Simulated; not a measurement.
# C4H10O2: one species, many methods

Aim: compute C4H10O2 with functionals from several rungs and with coupled cluster, and see how far each lands from CCSD(T) at the basis-set limit for the atomisation energy.

Program: an electronic-structure code, Gaussian basis. Level of theory: functionals in def2-TZVPP, the program's frozen cores in correlated methods. These are calculated values, not measurements.

The runs, in order: LDA (SPW92), PBE-D4, revPBE-D4, BLYP-D4, r2SCAN-D4, B97M-V, PBE0-D4, B3LYP-D4, r2SCANh-D4, r2SCAN0-D4, HSE06-D4, BHLYP-D4, CAM-B3LYP-D4, LC-ωPBE, ωB97X-V, ωB97M-V, B2PLYP, PBE-QIDH; CCSD(T)/def2-SVP; CCSD(T)/def2-TZVPP; MP2/def2-QZVPP; extrapolation to the limit; RPA on PBE.

## 1. Structure used throughout

An earlier PBE0-D4 in a triple-zeta def2 set relaxation fixed the geometry.

SMILES `COC(C)OC`, 16 atoms, charge 0, spin multiplicity 1.

Atoms are counted from 1 here; the program's logs count them from 0.

Bond lengths: C1–O2 1.408 Å, C1–H7 1.090 Å, C1–H8 1.099 Å, C1–H9 1.093 Å, O2–C3 1.383 Å, C3–C4 1.508 Å, C3–O5 1.411 Å, C3–H10 1.108 Å, C4–H11 1.091 Å, C4–H12 1.091 Å, C4–H13 1.091 Å, O5–C6 1.400 Å, C6–H14 1.099 Å, C6–H15 1.090 Å, C6–H16 1.098 Å. Angles: O2–C1–H7 107.0°, O2–C1–H8 111.0°, O2–C1–H9 111.6°, H7–C1–H8 109.0°, H7–C1–H9 109.4°, H8–C1–H9 108.9°, C1–O2–C3 113.8°, O2–C3–C4 107.8°, O2–C3–O5 108.5°, O2–C3–H10 109.8°, C4–C3–O5 111.9°, C4–C3–H10 111.0°, O5–C3–H10 107.8°, C3–C4–H11 110.3°, C3–C4–H12 109.1°, C3–C4–H13 110.7°, H11–C4–H12 109.1°, H11–C4–H13 108.6° and more.

As a file:

```csv
atom,x (Å),y (Å),z (Å)
C1,-1.2561,-1.3741,1.2869
O2,-0.3833,-1.4690,0.1863
C3,0.3064,-0.3011,-0.0816
C4,1.3127,-0.5971,-1.1657
O5,-0.6210,0.6844,-0.4794
C6,-0.1809,1.9990,-0.2807
H7,-1.6748,-2.3671,1.4473
H8,-0.7153,-1.0644,2.1917
H9,-2.0658,-0.6644,1.0973
H10,0.8091,0.0583,0.8384
H11,2.0237,-1.3512,-0.8258
H12,0.7889,-0.9708,-2.0467
H13,1.8646,0.3046,-1.4360
H14,0.1099,2.1735,0.7648
H15,-1.0118,2.6594,-0.5293
H16,0.6708,2.2572,-0.9235
```

## 2. LDA

This LDA is Slater exchange with PW92 correlation.

in.yaml

```yaml
crystal:
  periodic: [false, false, false]
  atoms:
    - {symbol: C, position_ang: [-1.256136, -1.374085, 1.286872]}
    - {symbol: O, position_ang: [-0.383336, -1.469037, 0.186315]}
    - {symbol: C, position_ang: [0.306369, -0.301101, -0.081587]}
    - {symbol: C, position_ang: [1.312683, -0.597057, -1.165679]}
    - {symbol: O, position_ang: [-0.620998, 0.684441, -0.479368]}
    - {symbol: C, position_ang: [-0.180935, 1.999011, -0.280663]}
    - {symbol: H, position_ang: [-1.674816, -2.367114, 1.447340]}
    - {symbol: H, position_ang: [-0.715254, -1.064370, 2.191705]}
    - {symbol: H, position_ang: [-2.065765, -0.664358, 1.097253]}
    - {symbol: H, position_ang: [0.809142, 0.058276, 0.838448]}
    - {symbol: H, position_ang: [2.023682, -1.351221, -0.825774]}
    - {symbol: H, position_ang: [0.788908, -0.970780, -2.046666]}
    - {symbol: H, position_ang: [1.864605, 0.304644, -1.435976]}
    - {symbol: H, position_ang: [0.109889, 2.173527, 0.764804]}
    - {symbol: H, position_ang: [-1.011815, 2.659409, -0.529272]}
    - {symbol: H, position_ang: [0.670776, 2.257217, -0.923452]}
basis:
  gaussian: {orbitals: def2-TZVPP}
hamiltonian: {xc: lda}
output: {orbitals: {seedname: orbitals}}
```

On the command line:

```sh
> dft run in.yaml --threads 2 --pin off --events-out ev --progress --plain --max-ram 22528MiB --backend cuda --devices 0, --max-vram 18GiB
```

Further steps of the session: PBE-D4 (GGA); revPBE-D4 (GGA); BLYP-D4 (GGA); r2SCAN-D4 (meta-GGA); B97M-V (meta-GGA); PBE0-D4 (hybrid); B3LYP-D4 (hybrid); r2SCANh-D4 (hybrid); r2SCAN0-D4 (hybrid); HSE06-D4 (hybrid); BHLYP-D4 (hybrid); CAM-B3LYP-D4 (range-separated); LC-ωPBE (range-separated); ωB97X-V (range-separated); ωB97M-V (range-separated); B2PLYP (double hybrid); PBE-QIDH (double hybrid); CCSD(T) in def2-SVP; CCSD(T) in def2-TZVPP; MP2 in def2-QZVPP; RPA on PBE orbitals.

Before running them: what should the planned runs give, taken together? Wanted: atomisation energy, CCSD(T)/CBS; farthest beyond LDA; mean size of error, GGA; mean size of error, meta-GGA; mean size of error, hybrid; mean size of error, range-separated; mean size of error, double hybrid; gap, smallest and largest; T1 diagnostic.

As calculated:

| quantity | value |
| --- | --- |
| atomisation energy, CCSD(T)/CBS | 64.477 eV |
| functionals within 0.322 eV (0.5 %) | revPBE-D4, BLYP-D4, r2SCAN-D4, B97M-V, PBE0-D4, B3LYP-D4, r2SCANh-D4, HSE06-D4, LC-ωPBE, ωB97X-V, ωB97M-V |
| farthest beyond LDA | BHLYP-D4 (-1.962 eV) |
| mean size of error, GGA | 0.578 eV |
| mean size of error, meta-GGA | 0.072 eV |
| mean size of error, hybrid | 0.590 eV |
| mean size of error, range-separated | 0.187 eV |
| mean size of error, double hybrid | 0.518 eV |
| gap, smallest and largest | 6.31 eV (BLYP-D4), 13.60 eV (LC-ωPBE) |
| T1 diagnostic | 0.0108 |
| triples share of the correlation energy | 3.7 % |

In words: LDA overbinds by 9.796 eV (15 %). PBE-D4 misses by +1.404 eV. Double hybrids carry the basis error of their MP2 part in triple zeta, and no dispersion term here, so their miss is partly the set-up's. The rungs meta-GGA, range-separated miss on average by less than the doubt on the reference (0.322 eV), so they tie. The reference freezes the cores and leaves out relativity and excitations past (T), so misses under about 0.322 eV can't be ranked. Hartree-Fock recovers 73 % of the binding; the rest is correlation. CCSD(T) in def2-SVP is off by -2.792 eV, so the small basis spoils what the method gains. Orbital gaps span 6.3 to 13.6 eV; exact exchange widens them. Against the measured enthalpy of formation, CCSD(T)/CBS is off by +0.092 eV and PBE-D4 by -1.311 eV. Left out at every level are anharmonicity, which would lower the calculated values a little, and the spin-orbit lowering of the C, O atoms, which would raise them a little; core-valence correlation, missing in the reference, would lower it.

**Sources of the measured values.**

From CRC Handbook of Chemistry and Physics, for the gas of C4H10O2 at 298.15 K: enthalpy of formation -389.7 kJ/mol.

Time and hardware: 23 of the runs behind this (inputs of 16 atoms) took 3 s to 5.2 min of wall time each (median 4.4 s), on one NVIDIA H100 GPU, with 2 threads of AMD EPYC 7R13. Among them: revPBE-D4/def2-TZVPP single point, 3 s; PBE0-D4/def2-TZVPP single point, 3.9 s; CAM-B3LYP-D4/def2-TZVPP single point, 4.2 s; r2SCAN0-D4/def2-TZVPP single point, 4.6 s; MP2/def2-QZVPP single point, 6.5 s; PBE0-D4/def2-TZVP vibrational analysis, 5.2 min. The times give a sense of scale, and aren't a controlled comparison. The hosts and some GPUs were shared, and the program was a development build.
